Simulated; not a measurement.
We consider GeS (Pnma, No. 62), described by r²SCAN+rVV10 (plane waves, PAW).

Settings: plane-wave cutoff 560 eV, 4×10×8 k mesh (along the axes of the cell as run), Fermi–Dirac smearing 0.01 eV, scalar-relativistic PAW data made under PBE.

Cell (relaxed at this level):

```
GeS
1.0
   10.57713     0.00000     0.00000
    0.00000     3.60355     0.00000
    0.00000     0.00000     4.42576
Ge S
4 4
Direct
  0.87550   0.25000   0.37014
  0.12450   0.75000   0.62986
  0.62450   0.75000   0.87014
  0.37550   0.25000   0.12986
  0.65249   0.25000   0.51041
  0.34751   0.75000   0.48959
  0.84751   0.75000   0.01041
  0.15249   0.25000   0.98959
```

Problem. Give the computed band gap.

Solution. 
- band gap = 1.28 eV (direct)

Measured, for comparison: band gap 1.65 eV (room temperature, not corrected to a static lattice, our sources range from 1.58 to 1.65; as tabulated in Setten et al. (2017), arXiv:1709.07349).

Spin–orbit coupling is not included.

The program is a quantum-chemistry and plane-wave code.
